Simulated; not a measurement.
## Enthalpy of formation of zinc-blende ZnTe: levels of theory against measurement

Reference value: -0.61 eV/atom (measured, 298 K, no zero-point or thermal correction; as tabulated in Zhang et al. (2018), doi:10.1038/s41524-018-0065-z).

Problem. Put these levels in order of the enthalpy of formation that they give for zinc-blende ZnTe, smallest first: HSE06, r²SCAN, r²SCAN0.

Solution. r²SCAN0 (-0.694 eV/atom), HSE06 (-0.615 eV/atom), r²SCAN (-0.568 eV/atom)

Differences against the reference: r²SCAN +0.042 eV/atom, HSE06 -0.005 eV/atom, r²SCAN0 -0.084 eV/atom.

The measured value isn't corrected to a static lattice, so vibrations enter the comparison.  Density-functional levels without +SOC have no spin–orbit coupling, which shifts binding energies of heavy elements. At all three levels trigonal tellurium, which serves as a reference, has a cell well above its measured volume, most of all under r²SCAN0. Each level is taken at its own relaxed cell. Cutoffs and k meshes differ between the levels. The program's density-functional and Hartree–Fock values are scalar-relativistic unless marked +SOC, with PAW data made under PBE.

Differences are worked out from the printed values.
